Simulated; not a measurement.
**BNH (doublet): one geometry, many settings at distance B1–N2 = 0.986 Å**

Aim: run BNH (doublet) at one geometry under a spread of methods and options, and see what each costs and gives.

Program: an electronic-structure code, Gaussian basis. Level of theory: the settings change from run to run. These are calculated values, not measurements.

24 further runs of the same task are left out: 5 for a known fault of the program, 16 that didn't finish, 3 set aside as unsound or not needed.

## Step 1: What is computed

The geometry derives from a PBE0/def2-TZVP stationary point (not a proven minimum). One bond is set to the value named and the two fragments are kept rigid.

3 atoms, charge 0, spin multiplicity 2.

Atoms are counted from 1 here; the program's logs count them from 0.

Bond lengths: B1–N2 0.986 Å, N2–H3 0.993 Å. Angles: B1–N2–H3 180.0°.

## Step 2: CCSD on ROHF/def2-SVP

The input, in.yaml:

```yaml
crystal:
  periodic: [false, false, false]
  atoms:
    - {symbol: B, position_ang: [0.000000, 0.000000, -0.988213]}
    - {symbol: N, position_ang: [0.000000, 0.000000, -0.002213]}
    - {symbol: H, position_ang: [0.000000, 0.000000, 0.990426]}
basis:
  gaussian: {orbitals: def2-SVP}
magnetization: {spin_polarized: false, initial_magnetization: 1}
correlation: {method: ccsd, electrons: all}
scf: {lower_state_search: off}
```

Command:

```bash
$ dft run in.yaml --threads 1 --pin off --events-out ev --progress --plain --max-ram 2393MiB
```

The log of the run:

```text
Functional definition: HF
  name "HF"
  cite "Fock, Z. Phys. 61, 126 (1930) doi:10.1007/BF01340294"
  parent pbe
  exchange = exact_x
  correlation = 0
these checks for a lower state are left out or cut short: stability, starts, cluster_reference, orbital_swaps, neighbouring_geometries, increment
339 factors; integrals over basis functions are off by at most 1.4e-3 eV
mean field evaluation 1: about -2157.4171 eV, gradient 4.0e1 eV
mean field evaluation 2: about -2157.4191 eV, gradient 4.0e1 eV
mean field evaluation 4: about -2160.9754 eV, gradient 2.3e0 eV
mean field evaluation 8: about -2160.9975 eV, gradient 3.1e-5 eV
mean field -2160.99751993 eV, -79.4151940807 hartree, gradient 1.1e-6 eV, S^2 0.750000; 0 other end points of the search recorded, 0 dependent functions left out
reference -2160.99751993 eV, -79.4151940807 hartree; 7, 6 occupied and 26, 27 virtual orbitals, 339 factors
second order -5.73847763 eV of doubles, -0.02593277 eV of singles
cycle   1  -5.96768439 eV  change   -2.0e-1 eV  update   5.0e-2
cycle   2  -6.11813368 eV  change   -1.5e-1 eV  update   1.8e-2
cycle   3  -6.15109516 eV  change   -3.3e-2 eV  update   8.2e-3
cycle   4  -6.14890115 eV  change    2.2e-3 eV  update   2.6e-3
cycle   5  -6.14969912 eV  change   -8.0e-4 eV  update   1.0e-3
cycle   6  -6.14985951 eV  change   -1.6e-4 eV  update   4.1e-4
cycle   7  -6.14990300 eV  change   -4.3e-5 eV  update   1.2e-4
cycle   8  -6.14991549 eV  change   -1.2e-5 eV  update   4.2e-5
cycle   9  -6.14991759 eV  change   -2.1e-6 eV  update   1.3e-5
Total energy: -2167.14743752 eV, -79.6411993835 hartree
Checks for a lower state left out: stability, starts, cluster_reference, orbital_swaps, neighbouring_geometries, increment
```

Wall time 0.33 s (1 thread of Arm Neoverse V2, shared host).

From the report: correlation -6.1499 eV; T1 0.015; largest double amplitude 0.04.

## Step 3: CCSDT(Q)/B on UHF/cc-pVDZ

The input, in.yaml:

```yaml
crystal:
  periodic: [false, false, false]
  atoms:
    - {symbol: B, position_ang: [0.000000, 0.000000, -0.988213]}
    - {symbol: N, position_ang: [0.000000, 0.000000, -0.002213]}
    - {symbol: H, position_ang: [0.000000, 0.000000, 0.990426]}
basis:
  gaussian: {orbitals: cc-pVDZ}
magnetization: {spin_polarized: true, initial_magnetization: 1}
correlation: {method: ccsdt_q_b, electrons: outside_noble_gas}
```

The command is unchanged.

The log of the run:

```text
Functional definition: HF
  name "HF"
  cite "Fock, Z. Phys. 61, 126 (1930) doi:10.1007/BF01340294"
  parent pbe
  exchange = exact_x
  correlation = 0
577 factors; integrals over basis functions are off by at most 2.1e-7 eV
mean field evaluation 1: about -2159.3400 eV, gradient 2.8e1 eV
mean field evaluation 2: about -2159.3410 eV, gradient 2.8e1 eV
mean field evaluation 4: about -2162.8685 eV, gradient 2.4e0 eV
mean field evaluation 8: about -2162.9612 eV, gradient 2.6e-1 eV
mean field evaluation 16: about -2162.9387 eV, gradient 9.7e-1 eV
mean field evaluation 32: about -2158.0683 eV, gradient 1.1e0 eV
mean field -2162.96335830 eV, -79.4874373083 hartree, gradient 2.1e-6 eV, S^2 0.769141; 0 other end points of the search recorded, 0 dependent functions left out
2 core orbitals not correlated: weight in the atoms' cores, before any rotation towards them, 1.000 or more for the frozen orbitals, at most 0.000 for the correlated occupied ones
reference -2162.96335830 eV, -79.4874373083 hartree; 5, 4 occupied and 26, 27 virtual orbitals, 577 factors
second order -5.45375245 eV of doubles, -0.00000000 eV of singles
cycle   1  -5.66755505 eV  change   -2.1e-1 eV  update   5.8e-2
cycle   2  -5.90647339 eV  change   -2.4e-1 eV  update   2.6e-2
cycle   3  -6.03152617 eV  change   -1.3e-1 eV  update   1.4e-2
cycle   4  -6.01481628 eV  change    1.7e-2 eV  update   5.7e-3
cycle   5  -6.01588498 eV  change   -1.1e-3 eV  update   3.2e-3
cycle   6  -6.01936979 eV  change   -3.5e-3 eV  update   1.1e-3
cycle   7  -6.01960151 eV  change   -2.3e-4 eV  update   4.4e-4
cycle   8  -6.01939172 eV  change    2.1e-4 eV  update   1.9e-4
cycle   9  -6.01945545 eV  change   -6.4e-5 eV  update   6.1e-5
cycle  10  -6.01944484 eV  change    1.1e-5 eV  update   2.3e-5
cycle  11  -6.01948346 eV  change   -3.9e-5 eV  update   8.4e-6
cycle  12  -6.01947924 eV  change    4.2e-6 eV  update   2.5e-6
cycle  13  -6.01948174 eV  change   -2.5e-6 eV  update   1.1e-6
cycle  14  -6.01948115 eV  change    5.9e-7 eV  update   3.3e-7
perturbative correction -0.01276520 eV, -0.0004691124 hartree
Total energy: -2168.99560465 eV, -79.7091182729 hartree
```

Run time: 6 s. Hardware: 1 thread of Arm Neoverse V2, shared host.

From the report: ⟨S²⟩ of the determinant 0.769 (pure doublet: 0.75); correlation -6.0322 eV; T1 0.013; largest double amplitude 0.04.

## Step 4: CCSDT(Q) on ROHF/6-31G

The input, in.yaml:

```yaml
crystal:
  periodic: [false, false, false]
  atoms:
    - {symbol: B, position_ang: [0.000000, 0.000000, -0.988213]}
    - {symbol: N, position_ang: [0.000000, 0.000000, -0.002213]}
    - {symbol: H, position_ang: [0.000000, 0.000000, 0.990426]}
basis:
  gaussian: {orbitals: 6-31G}
magnetization: {spin_polarized: false, initial_magnetization: 1}
correlation: {method: ccsdt_q, electrons: outside_noble_gas}
accuracy: high
output: {forces: true}
```

Launched as before.

The log of the run:

```text
Functional definition: HF
  name "HF"
  cite "Fock, Z. Phys. 61, 126 (1930) doi:10.1007/BF01340294"
  parent pbe
  exchange = exact_x
  correlation = 0
463 factors; integrals over basis functions are off by at most 3.5e-9 eV
mean field evaluation 1: about -2158.6383 eV, gradient 3.6e1 eV
mean field evaluation 2: about -2158.6459 eV, gradient 3.6e1 eV
mean field evaluation 4: about -2161.7693 eV, gradient 1.9e0 eV
mean field evaluation 8: about -2161.7860 eV, gradient 1.3e-5 eV
mean field evaluation 16: about -2161.7626 eV, gradient 1.9e0 eV
mean field evaluation 32: about -2156.6011 eV, gradient 2.2e-1 eV
mean field -2161.78602106 eV, -79.4441709629 hartree, gradient 1.8e-8 eV, S^2 0.750000; 0 other end points of the search recorded, 0 dependent functions left out
2 core orbitals not correlated: weight in the atoms' cores, before any rotation towards them, 1.000 or more for the frozen orbitals, at most 0.000 for the correlated occupied ones
reference -2161.78602106 eV, -79.4441709629 hartree; 5, 4 occupied and 13, 14 virtual orbitals, 463 factors
second order -3.64432219 eV of doubles, -0.02650528 eV of singles
cycle   1  -3.81157606 eV  change   -1.4e-1 eV  update   6.2e-2
cycle   2  -4.01980532 eV  change   -2.1e-1 eV  update   2.6e-2
cycle   3  -4.11434822 eV  change   -9.5e-2 eV  update   1.4e-2
cycle   4  -4.10691628 eV  change    7.4e-3 eV  update   4.7e-3
cycle   5  -4.11013225 eV  change   -3.2e-3 eV  update   2.4e-3
cycle   6  -4.11263840 eV  change   -2.5e-3 eV  update   1.1e-3
cycle   7  -4.11275153 eV  change   -1.1e-4 eV  update   3.8e-4
cycle   8  -4.11277936 eV  change   -2.8e-5 eV  update   1.2e-4
cycle   9  -4.11280171 eV  change   -2.2e-5 eV  update   3.2e-5
cycle  10  -4.11280016 eV  change    1.5e-6 eV  update   1.1e-5
cycle  11  -4.11281291 eV  change   -1.3e-5 eV  update   4.0e-6
cycle  12  -4.11281239 eV  change    5.2e-7 eV  update   1.3e-6
cycle  13  -4.11281436 eV  change   -2.0e-6 eV  update   5.8e-7
cycle  14  -4.11281462 eV  change   -2.7e-7 eV  update   1.9e-7
cycle  15  -4.11281444 eV  change    1.8e-7 eV  update   9.3e-8
cycle  16  -4.11281442 eV  change    1.4e-8 eV  update   4.2e-8
cycle  17  -4.11281436 eV  change    5.9e-8 eV  update   2.1e-8
cycle  18  -4.11281431 eV  change    5.4e-8 eV  update   1.7e-8
cycle  19  -4.11281429 eV  change    1.9e-8 eV  update   7.6e-9
cycle  20  -4.11281429 eV  change    6.8e-9 eV  update   3.5e-9
cycle  21  -4.11281428 eV  change    2.1e-9 eV  update   1.6e-9
cycle  22  -4.11281428 eV  change   7.2e-10 eV  update  7.7e-10
cycle  23  -4.11281428 eV  change   4.3e-10 eV  update  2.8e-10
perturbative correction -0.00818054 eV, -0.0003006292 hartree
the calculation of the forces begins
Total energy: -2165.90701588 eV, -79.5956147292 hartree
Atom 0 at     0.000000     0.000000    -0.988213 Å, force     0.000000     0.000000   -51.191219 eV/Å
Atom 1 at     0.000000     0.000000    -0.002213 Å, force    -0.000000    -0.000000    51.042699 eV/Å
Atom 2 at     0.000000     0.000000     0.990426 Å, force     0.000000     0.000000     0.148520 eV/Å
Dipole moment:     0.000000     0.000000     0.256333 e Å
```

Wall time 12 s (1 thread of Arm Neoverse V2, shared host).

From the report: correlation -4.1210 eV; T1 0.020; largest double amplitude 0.06.

## Step 5: CCSDT/6-31G

in.yaml: that of step 4 with these lines changed.

```diff
@@ -8,4 +8,5 @@
   gaussian: {orbitals: 6-31G}
-magnetization: {spin_polarized: false, initial_magnetization: 1}
-correlation: {method: ccsdt_q, electrons: outside_noble_gas}
+magnetization: {spin_polarized: true, initial_magnetization: 1}
+hamiltonian: {xc: {name: PBE}}
+correlation: {method: ccsdt, electrons: outside_noble_gas}
 accuracy: high
```

Same command.

The log of the run:

```text
Functional definition: PBE
  name "PBE"
  cite "Perdew, Burke & Ernzerhof, Phys. Rev. Lett. 77, 3865 (1996) doi:10.1103/PhysRevLett.77.3865"
  parent pbe
  parameter kappa = 0.804
  parameter beta = 0.06672455060314922
  exchange = pbe_x(kappa = kappa, mu = beta*pi^2/3)
  correlation = pbe_c(beta = beta)
463 factors; integrals over basis functions are off by at most 3.5e-9 eV
mean field evaluation 1: about -2161.8122 eV, gradient 4.9e1 eV
mean field evaluation 2: about -2161.8048 eV, gradient 4.9e1 eV
mean field evaluation 4: about -2170.8139 eV, gradient 1.1e1 eV
mean field evaluation 8: about -2171.4664 eV, gradient 1.0e-1 eV
mean field evaluation 16: about -2171.4665 eV, gradient 2.0e-6 eV
mean field evaluation 32: about -2152.2869 eV, gradient 1.2e1 eV
mean field -2171.46648593 eV, -79.7999214851 hartree, gradient 3.8e-8 eV, S^2 0.756851; 2 other end points of the search recorded, 0 dependent functions left out
2 core orbitals not correlated: weight in the atoms' cores, before any rotation towards them, 1.000 or more for the frozen orbitals, at most 0.000 for the correlated occupied ones
reference -2161.68647837 eV, -79.4405128365 hartree; 5, 4 occupied and 13, 14 virtual orbitals, 463 factors
second order -3.76052835 eV of doubles, -0.10793201 eV of singles
cycle   1  -3.89015693 eV  change   -2.6e-2 eV  update   5.6e-2
cycle   2  -4.06668059 eV  change   -1.8e-1 eV  update   2.4e-2
cycle   3  -4.17015465 eV  change   -1.0e-1 eV  update   1.3e-2
cycle   4  -4.16480991 eV  change    5.3e-3 eV  update   5.4e-3
cycle   5  -4.16637403 eV  change   -1.6e-3 eV  update   2.8e-3
cycle   6  -4.16889526 eV  change   -2.5e-3 eV  update   9.7e-4
cycle   7  -4.16919189 eV  change   -3.0e-4 eV  update   3.3e-4
cycle   8  -4.16913782 eV  change    5.4e-5 eV  update   9.6e-5
cycle   9  -4.16914320 eV  change   -5.4e-6 eV  update   2.8e-5
cycle  10  -4.16914222 eV  change    9.8e-7 eV  update   1.0e-5
cycle  11  -4.16915434 eV  change   -1.2e-5 eV  update   4.4e-6
cycle  12  -4.16915146 eV  change    2.9e-6 eV  update   1.3e-6
cycle  13  -4.16915201 eV  change   -5.4e-7 eV  update   6.1e-7
cycle  14  -4.16915182 eV  change    1.9e-7 eV  update   2.2e-7
cycle  15  -4.16915158 eV  change    2.4e-7 eV  update   1.0e-7
cycle  16  -4.16915157 eV  change    6.6e-9 eV  update   3.7e-8
cycle  17  -4.16915156 eV  change    1.4e-8 eV  update   1.9e-8
cycle  18  -4.16915156 eV  change   -2.2e-9 eV  update   1.7e-8
cycle  19  -4.16915155 eV  change    5.3e-9 eV  update   6.7e-9
cycle  20  -4.16915155 eV  change    2.7e-9 eV  update   2.6e-9
cycle  21  -4.16915155 eV  change    1.8e-9 eV  update   1.1e-9
cycle  22  -4.16915155 eV  change   7.6e-10 eV  update  5.2e-10
the calculation of the forces begins
Total energy: -2165.85562992 eV, -79.5937263300 hartree
Atom 0 at     0.000000     0.000000    -0.988213 Å, force     0.000000     0.000000   -51.165278 eV/Å
Atom 1 at     0.000000     0.000000    -0.002213 Å, force    -0.000000    -0.000000    51.028226 eV/Å
Atom 2 at     0.000000     0.000000     0.990426 Å, force     0.000000     0.000000     0.137053 eV/Å
Dipole moment:     0.000000     0.000000     0.255286 e Å
```

It took 6 s on 1 thread of Arm Neoverse V2, shared host.

From the report: ⟨S²⟩ of the determinant 0.757 (pure doublet: 0.75); correlation -4.1692 eV; T1 0.009; largest double amplitude 0.06. The orbitals are Kohn-Sham ones, so correlation energy and T1 don't compare with those on Hartree-Fock orbitals.

(Part 1 of 2 ends here.)
